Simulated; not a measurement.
# The chlorine atom (doublet): from Hartree-Fock to the top rungs, def2-SVP, part 2 of 2

Gaussian basis; def2-SVP, core rule «outside noble gas», up to 5 orbitals frozen. Earlier steps stand in the parts before.

## (11) CCSDTQ on UHF

The input, in.yaml:

```yaml
crystal:
  periodic: [false, false, false]
  atoms:
    - {symbol: Cl, position_ang: [0.000000, 0.000000, 0.000000]}
basis:
  gaussian: {orbitals: def2-SVP}
magnetization: {spin_polarized: true, initial_magnetization: 1}
correlation: {method: ccsdtq, electrons: outside_noble_gas}
```

Launch:

```
$ dft run in.yaml --threads 1 --pin off --events-out ev --progress --plain --max-ram 2393MiB
```

Output (excerpt; [...] marks lines left out):

```text
Functional definition: HF
  name "HF"
  cite "Fock, Z. Phys. 61, 126 (1930) doi:10.1007/BF01340294"
  parent pbe
[...]
131 factors; integrals over basis functions are off by at most 2.6e-8 eV
[...]
mean field -12498.71497284 eV, -459.3193033186 hartree, gradient 6.6e-6 eV, S^2 0.755409; 4 other end points of the search recorded, 0 dependent functions left out
5 core orbitals not correlated: weight in the atoms' cores, before any rotation towards them, 1.000 or more for the frozen orbitals, at most 0.000 for the correlated occupied ones
reference -12498.71497284 eV, -459.3193033186 hartree; 4, 3 occupied and 9, 10 virtual orbitals, 131 factors
second order -2.96433347 eV of doubles, -0.00000000 eV of singles
cycle   1  -3.32908367 eV  change   -3.6e-1 eV  update   3.3e-2
[...]
cycle   9  -3.45591704 eV  change   -5.9e-7 eV  update   2.5e-7
Total energy: -12502.17088989 eV, -459.4463059275 hartree
```

Run time: 7 s. Hardware: 1 thread of Intel Xeon 6975P-C, shared host.

From the report: ⟨S²⟩ of the determinant 0.755 (pure doublet: 0.75); correlation -3.4559 eV; T1 0.005; largest double amplitude 0.05.

## (12) CASSCF and MRCISD+Q, 7 electrons in 4 orbitals

The input, in.yaml:

```yaml
crystal:
  periodic: [false, false, false]
  atoms:
    - {symbol: Cl, position_ang: [0.000000, 0.000000, 0.000000]}
basis:
  gaussian: {orbitals: def2-SVP}
magnetization: {spin_polarized: false, initial_magnetization: 1}
correlation: {method: fic_mrcisd_q, electrons: outside_noble_gas, active_space: {window: {electrons: 7, orbitals: 4}, shells: [{species: Cl, l: s, shell: 3}, {species: Cl, l: p, shell: 3}]}}
```

Same command.

Output (excerpt; [...] marks lines left out):

```text
Functional definition: HF
  name "HF"
  cite "Fock, Z. Phys. 61, 126 (1930) doi:10.1007/BF01340294"
  parent pbe
[...]
131 factors; integrals over basis functions are off by at most 2.6e-8 eV
[...]
mean field -12498.60896890 eV, -459.3154077455 hartree, gradient 1.3e-6 eV, S^2 0.750000; 3 other end points of the search recorded, 0 dependent functions left out
reference -12498.60896890 eV, -459.3154077455 hartree; 9, 8 occupied and 9, 10 virtual orbitals, 131 factors
state -12498.60896890 eV, -459.3154077455 hartree
contracted CI cycle   1: correlation 0.00000000 eV, 0.0000000000 hartree, residual 1.60e1 eV
contracted CI cycle   2: correlation -3.34961594 eV, -0.1230961153 hartree, residual 2.09e0 eV
contracted CI cycle   3: correlation -3.42078724 eV, -0.1257116123 hartree, residual 4.11e-1 eV
contracted CI cycle   4: correlation -3.42354249 eV, -0.1258128660 hartree, residual 4.35e-2 eV
contracted CI cycle   5: correlation -3.42357145 eV, -0.1258139301 hartree, residual 6.97e-3 eV
contracted CI cycle   6: correlation -3.42357232 eV, -0.1258139621 hartree, residual 1.30e-3 eV
contracted CI cycle   7: correlation -3.42357235 eV, -0.1258139632 hartree, residual 1.49e-4 eV
state -12498.60896890 eV, -459.3154077455 hartree; corrected -12502.19403138 eV, -459.4471563618 hartree
Total energy: -12502.19403138 eV, -459.4471563618 hartree
Checks for a lower state left out: starts, orbital_swaps
```

It took 0.24 s on 1 thread of Intel Xeon 6975P-C, shared host.

From the report: 1 determinant; active occupations 2.00, 2.00, 2.00, 1.00.

## (13) CASSCF and MRCISD+Q(relaxed), 7 electrons in 4 orbitals

The input, in.yaml:

```yaml
crystal:
  periodic: [false, false, false]
  atoms:
    - {symbol: Cl, position_ang: [0.000000, 0.000000, 0.000000]}
basis:
  gaussian: {orbitals: def2-SVP}
magnetization: {spin_polarized: false, initial_magnetization: 1}
correlation: {method: fic_mrcisd_q_relaxed, electrons: outside_noble_gas, active_space: {window: {electrons: 7, orbitals: 4}, shells: [{species: Cl, l: s, shell: 3}, {species: Cl, l: p, shell: 3}]}}
```

Launched as before.

Output (excerpt; [...] marks lines left out):

```text
Functional definition: HF
  name "HF"
  cite "Fock, Z. Phys. 61, 126 (1930) doi:10.1007/BF01340294"
  parent pbe
[...]
131 factors; integrals over basis functions are off by at most 2.6e-8 eV
[...]
mean field -12498.60896890 eV, -459.3154077455 hartree, gradient 1.3e-6 eV, S^2 0.750000; 3 other end points of the search recorded, 0 dependent functions left out
reference -12498.60896890 eV, -459.3154077455 hartree; 9, 8 occupied and 9, 10 virtual orbitals, 131 factors
state -12498.60896890 eV, -459.3154077455 hartree
contracted CI cycle   1: correlation 0.00000000 eV, 0.0000000000 hartree, residual 1.60e1 eV
contracted CI cycle   2: correlation -3.34961594 eV, -0.1230961153 hartree, residual 2.09e0 eV
contracted CI cycle   3: correlation -3.42078724 eV, -0.1257116123 hartree, residual 4.11e-1 eV
contracted CI cycle   4: correlation -3.42354249 eV, -0.1258128660 hartree, residual 4.35e-2 eV
contracted CI cycle   5: correlation -3.42357145 eV, -0.1258139301 hartree, residual 6.97e-3 eV
contracted CI cycle   6: correlation -3.42357232 eV, -0.1258139621 hartree, residual 1.30e-3 eV
contracted CI cycle   7: correlation -3.42357235 eV, -0.1258139632 hartree, residual 1.49e-4 eV
state -12498.60896890 eV, -459.3154077455 hartree; corrected -12502.19403138 eV, -459.4471563618 hartree
Total energy: -12502.19403138 eV, -459.4471563618 hartree
Checks for a lower state left out: starts, orbital_swaps
```

Run time: 0.24 s. Hardware: 1 thread of Intel Xeon 6975P-C, shared host.

From the report: 1 determinant; active occupations 2.00, 2.00, 2.00, 1.00.

## (14) CASSCF and NEVPT4(SD), 7 electrons in 4 orbitals

The input, in.yaml:

```yaml
crystal:
  periodic: [false, false, false]
  atoms:
    - {symbol: Cl, position_ang: [0.000000, 0.000000, 0.000000]}
basis:
  gaussian: {orbitals: def2-SVP}
magnetization: {spin_polarized: false, initial_magnetization: 1}
correlation: {method: fic_nevpt4_sd, electrons: outside_noble_gas, active_space: {window: {electrons: 7, orbitals: 4}, shells: [{species: Cl, l: s, shell: 3}, {species: Cl, l: p, shell: 3}]}}
```

Launched as before.

Output:

```text
Functional definition: HF
  name "HF"
  cite "Fock, Z. Phys. 61, 126 (1930) doi:10.1007/BF01340294"
  parent pbe
  exchange = exact_x
  correlation = 0
131 factors; integrals over basis functions are off by at most 2.6e-8 eV
mean field evaluation 1: about -12498.5807 eV, gradient 2.9e0 eV
mean field evaluation 2: about -12498.5807 eV, gradient 2.9e0 eV
mean field evaluation 4: about -12498.6087 eV, gradient 9.5e-2 eV
mean field evaluation 8: about -12498.6090 eV, gradient 6.0e-4 eV
mean field evaluation 16: about -12498.6090 eV, gradient 1.1e-6 eV
mean field evaluation 32: about -12498.6090 eV, gradient 9.8e-4 eV
mean field -12498.60896890 eV, -459.3154077455 hartree, gradient 1.3e-6 eV, S^2 0.750000; 3 other end points of the search recorded, 0 dependent functions left out
reference -12498.60896890 eV, -459.3154077455 hartree; 9, 8 occupied and 9, 10 virtual orbitals, 131 factors
state -12498.60896890 eV, -459.3154077455 hartree
state -12498.60896890 eV, -459.3154077455 hartree; corrected -12502.12271422 eV, -459.4445355045 hartree
Total energy: -12502.12271422 eV, -459.4445355045 hartree
Checks for a lower state left out: starts, orbital_swaps
```

It took 0.24 s on 1 thread of Intel Xeon 6975P-C, shared host.

From the report: 1 determinant; active occupations 2.00, 2.00, 2.00, 1.00.

## (15) CASSCF and NEVPT2, 7 electrons in 4 orbitals

The input, in.yaml:

```yaml
crystal:
  periodic: [false, false, false]
  atoms:
    - {symbol: Cl, position_ang: [0.000000, 0.000000, 0.000000]}
basis:
  gaussian: {orbitals: def2-SVP}
magnetization: {spin_polarized: false, initial_magnetization: 1}
correlation: {method: sc_nevpt2, electrons: outside_noble_gas, active_space: {window: {electrons: 7, orbitals: 4}, shells: [{species: Cl, l: s, shell: 3}, {species: Cl, l: p, shell: 3}]}}
```

The command is unchanged.

Output:

```text
Functional definition: HF
  name "HF"
  cite "Fock, Z. Phys. 61, 126 (1930) doi:10.1007/BF01340294"
  parent pbe
  exchange = exact_x
  correlation = 0
131 factors; integrals over basis functions are off by at most 2.6e-8 eV
mean field evaluation 1: about -12498.5807 eV, gradient 2.9e0 eV
mean field evaluation 2: about -12498.5807 eV, gradient 2.9e0 eV
mean field evaluation 4: about -12498.6087 eV, gradient 9.5e-2 eV
mean field evaluation 8: about -12498.6090 eV, gradient 6.0e-4 eV
mean field evaluation 16: about -12498.6090 eV, gradient 1.1e-6 eV
mean field evaluation 32: about -12498.6090 eV, gradient 9.8e-4 eV
mean field -12498.60896890 eV, -459.3154077455 hartree, gradient 1.3e-6 eV, S^2 0.750000; 3 other end points of the search recorded, 0 dependent functions left out
reference -12498.60896890 eV, -459.3154077455 hartree; 9, 8 occupied and 9, 10 virtual orbitals, 131 factors
state -12498.60896890 eV, -459.3154077455 hartree
state -12498.60896890 eV, -459.3154077455 hartree; corrected -12501.34779866 eV, -459.4160578827 hartree
Total energy: -12501.34779866 eV, -459.4160578827 hartree
Checks for a lower state left out: starts, orbital_swaps
```

It took 0.15 s on 1 thread of Intel Xeon 6975P-C, shared host.

From the report: 1 determinant; active occupations 2.00, 2.00, 2.00, 1.00.

## (16) Natural occupations

Natural occupations of the CASSCF valence state about the gap (report; correlated orbitals 1 to 4): 2.000, 2.000, 2.000, 1.000. The count of effectively unpaired electrons, Σ n²(2 − n)², is 1.00; a single determinant of this spin has 1.

## (17) Misses and costs

The yardstick is UCCSDTQ, where the cluster series has nearly closed. Rows without a time come out of other runs: HF, MP2 and CCSD of CCSD(T), CCSDT of CCSDT(Q), CASSCF and MRCISD of the multireference runs.

Differences are taken before rounding.

| method | energy from the lowest RHF (meV) | from UCCSDTQ (meV) | time |
| --- | --- | --- | --- |
| RHF | 0.0 | +3561.9 |  |
| UHF | -106.0 | +3455.9 |  |
| RMP2 | -3085.7 | +476.2 |  |
| UMP2 | -3070.3 | +491.6 |  |
| CISD | -3427.6 | +134.3 | 0.18 s |
| RCCSD | -3522.9 | +39.1 |  |
| UCCSD | -3525.5 | +36.4 |  |
| RCCSD(T) | -3552.8 | +9.1 | 0.21 s |
| UCCSD(T) | -3553.4 | +8.5 | 0.27 s |
| BCCD(T) | -3552.9 | +9.0 | 0.36 s |
| RCCSDT | -3558.0 | +4.0 |  |
| UCCSDT | -3558.4 | +3.6 |  |
| CISDTQ | -3559.8 | +2.1 | 1.2 s |
| RCCSDT(Q) | -3561.2 | +0.7 | 1.4 s |
| UCCSDT(Q) | -3561.5 | +0.4 | 1.3 s |
| RCCSDTQ | -3561.6 | +0.3 | 6.5 s |
| UCCSDTQ | -3561.9 | 0 | 7 s |
| CASSCF valence | 0.0 | +3561.9 |  |
| NEVPT2 valence | -2738.8 | +823.1 | 0.15 s |
| NEVPT4(SD) valence | -3513.7 | +48.2 | 0.24 s |
| MRCISD valence | -3423.6 | +138.3 |  |
| MRCISD+Q valence | -3585.1 | -23.1 | 0.24 s |
| MRCISD+Q(relaxed) valence | -3585.1 | -23.1 | 0.24 s |

Among the levels timed on like hardware and quicker than the yardstick, those that no quicker one beats, quickest first: NEVPT2 valence (0.15 s, +823.1 meV); CISD (0.18 s, +134.3 meV); RCCSD(T) (0.21 s, +9.1 meV); UCCSD(T) (0.27 s, +8.5 meV); CISDTQ (1.2 s, +2.1 meV); UCCSDT(Q) (1.3 s, +0.4 meV); RCCSDTQ (6.5 s, +0.3 meV). Runs this short are mostly start-up, so their order is noise.

## (18) Summary of results

What follows sums up all 2 parts.

```
                         quantity                                                                                                                                          value
     UCCSDTQ below the RHF energy                                                                                                                                     -3.5619 eV
                RMP2 from UCCSDTQ                                                                                                                                     +476.2 meV
                UMP2 from UCCSDTQ                                                                                                                                     +491.6 meV
               RCCSD from UCCSDTQ                                                                                                                                      +39.1 meV
            RCCSD(T) from UCCSDTQ                                                                                                                                       +9.1 meV
            UCCSD(T) from UCCSDTQ                                                                                                                                       +8.5 meV
           RCCSDT(Q) from UCCSDTQ                                                                                                                                       +0.7 meV
           UCCSDT(Q) from UCCSDTQ                                                                                                                                       +0.4 meV
      NEVPT2 valence from UCCSDTQ                                                                                                                                     +823.1 meV
  NEVPT4(SD) valence from UCCSDTQ                                                                                                                                      +48.2 meV
    MRCISD+Q valence from UCCSDTQ                                                                                                                                      -23.1 meV
levels within 1 kcal/mol (43 meV)  RCCSD, UCCSD, RCCSD(T), UCCSD(T), BCCD(T), RCCSDT, UCCSDT, CISDTQ, RCCSDT(Q), UCCSDT(Q), RCCSDTQ, MRCISD+Q valence, MRCISD+Q(relaxed) valence
                    T1 diagnostic                                                                                                                                          0.011
   effectively unpaired electrons                                                                                                                                           1.00
```

RCCSD(T) lands +9.1 meV from the yardstick (0.3 % of the correlation energy). One determinant dominates. Of the multireference levels listed MRCISD+Q valence comes nearest in total energy (-23.1 meV), which doesn't show that its space is the better one. These misses are within one basis, not against nature; the frozen cores of restricted and unrestricted runs differ, which can shift their rows.
